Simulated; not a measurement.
KI (rock salt, Fm-3m), plane-wave PAW PBE, all energies at zero smearing, with the estimated change up to a 700 eV cutoff added, with one set of potentials and settings (totals compare only within such a set). Cell of 2 atoms (1 K, 1 I): -9053.699 eV.

```csv
element,reference phase,E (eV/atom)
K,"Im-3m, 1 atoms in the cell",-1537.7858
I,"Cmce, 4 atoms in the cell",-7512.9095
```

Formation energy per atom, worked out: (-9053.699 − 1×(-1537.7858) − 1×(-7512.9095))/2 = -1.502 eV/atom (-145 kJ per mol of atoms), at 0 K, without zero-point energy or fitted corrections.

Measured, for comparison: ΔH_f (eV/atom) -1.70 [room temperature; 298 K; as given in Amanda Wang, Ryan Kingsbury, Matthew McDermott et al., Scientific Reports (2021), doi:10.1038/s41598-021-94550-5] against -1.50. The calculation is for a static lattice.

The PBE relaxation kept the symmetry of its start; phonons on a q-mesh show no instability. The references are the lowest solids computed at this level, not always the standard phases. Scalar-relativistic: spin–orbit coupling is off unless named, which matters more the heavier the elements.

Potentials: the later of the program's two PAW sets.
